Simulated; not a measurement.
# P3 (doublet): trial inputs and their diagnosis

2 inputs are run for P3 (doublet) as typed; the log has to tell whether the result can be used and what must change.

Program: an electronic-structure code, Gaussian basis. Level of theory: the settings change from run to run. These are calculated values, not measurements.

24 further runs of the same task are left out: 9 that didn't finish, 15 set aside as unsound or not needed. Runs told in other sessions of the task aren't counted.

**1. What is computed**

The geometry is a PBE0/def2-TZVP stationary point (not a proven minimum) of the parent state, kept for this charge and spin.

3 atoms, charge 0, spin multiplicity 2.

Atoms are counted from 1 here; the program's logs count them from 0.

Bond lengths: P1–P2 2.056 Å, P2–P3 2.056 Å. Angles: P1–P2–P3 107.7°.

**2. Input 1**

Contents of in.yaml:

```yaml
crystal:
  periodic: [false, false, false]
  atoms:
    - {symbol: P, position_ang: [0.000000, -0.404315, 1.659704]}
    - {symbol: P, position_ang: [0.000000, 0.808631, 0.000000]}
    - {symbol: P, position_ang: [0.000000, -0.404315, -1.659704]}
basis:
  gaussian: {orbitals: cc-pVDZ}
magnetization: {spin_polarized: false, initial_magnetization: 1}
correlation: {method: sc_nevpt2, electrons: valence, active_space: {window: {electrons: 3, orbitals: 3}, states: [{multiplicity: 2, irrep: T2g, weights: [1]}]}}
scf: {lower_state_search: off}
```

On the command line:

```
$ dft run in.yaml --threads 1 --pin off --events-out ev --progress --plain --max-ram 2393MiB
```

The log of the run:

```text
Functional definition: HF
  name "HF"
  cite "Fock, Z. Phys. 61, 126 (1930) doi:10.1007/BF01340294"
  parent pbe
  exchange = exact_x
  correlation = 0
these checks for a lower state are left out or cut short: stability, starts, cluster_reference, orbital_swaps, neighbouring_geometries, increment
the irreps are read with x along [1.000, 0.000, 0.000], y along [0.000, 0.000, 1.000] and z along [-0.000, -1.000, -0.000] of the geometry given
1021 factors; integrals over basis functions are off by at most 1.1e-7 eV
mean field evaluation 1: about -27811.5235 eV, gradient 7.2e0 eV
mean field evaluation 2: about -27811.8864 eV, gradient 8.5e0 eV
mean field evaluation 4: about -27812.5411 eV, gradient 2.0e0 eV
mean field evaluation 8: about -27812.6214 eV, gradient 3.7e-1 eV
mean field evaluation 16: about -27812.6268 eV, gradient 3.9e-3 eV
mean field -27812.62677755 eV, -1022.0951819993 hartree, gradient 3.4e-6 eV, S^2 0.750000; 0 other end points of the search recorded, 0 dependent functions left out
reference -27812.62677755 eV, -1022.0951819993 hartree; 23, 22 occupied and 31, 32 virtual orbitals, 1021 factors
Error: the irrep T2g is not accepted for these orbitals, which take A1, B1, B2, A2, or 1 to 4
```

Run time: 0.9 s. Hardware: 1 thread of Arm Neoverse V1, shared host.

**Diagnosis.** The run stopped with an error. The symmetry label isn't among those of the (sub)group in which the program labels its orbitals. Cure: name an irrep that the log lists.

**3. Input 2**

Contents of in.yaml:

```yaml
crystal:
  periodic: [false, false, false]
  atoms:
    - {symbol: P, position_ang: [0.000000, -0.404315, 1.659704]}
    - {symbol: P, position_ang: [0.000000, 0.808631, 0.000000]}
    - {symbol: P, position_ang: [0.000000, -0.404315, -1.659704]}
basis:
  gaussian: {orbitals: cc-pVDZ}
correlation: {active_space: {window: {electrons: 3, orbitals: 3}}}
accuracy: high
magnetization: {spin_polarized: true, initial_magnetization: 1}
```

Same command.

The log of the run:

```text
Error: invalid value for `correlation.active_space`: it starts from restricted Hartree–Fock orbitals; set hamiltonian.xc: hf without magnetization.spin_polarized
```

It took 0.03 s on 1 thread of Arm Neoverse V1, shared host.

What is wrong: The run was refused. An active space is asked on unrestricted orbitals. Fix: drop spin_polarized: true.

**4. How the runs ended**

```csv
input,level,ended,cause,time
1,"NEVPT2(3,3)/cc-pVDZ",stopped by an error,the symmetry label isn't among those of the (sub)group in which the program labels its orbitals,0.9 s
2,"CASSCF(3,3)/cc-pVDZ",refused,an active space is asked on unrestricted orbitals,0.03 s
```

1 stopped by an error, 1 refused.
